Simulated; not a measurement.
Task: Al (fcc (Cu type), space group No. 225) is relaxed with the unnamed program at the PBE+D3(BJ) level (PAW). What lattice parameters of the conventional cell result?

Result: a = 3.982 Å.

Measured, for comparison: a (Å) 4.018 [static lattice; 0 K; as given in Daniel Mejia-Rodriguez, S. B. Trickey, Physical review. B. (2018), arXiv:1807.09216] against 3.982. The calculation is for a static lattice.

Space group Fm-3m (fcc (Cu type)). Symmetry was held in the PBE+D3(BJ) relaxation. The pairwise dispersion correction was not fitted to metals.

Potentials: the earlier of the program's two PAW sets.
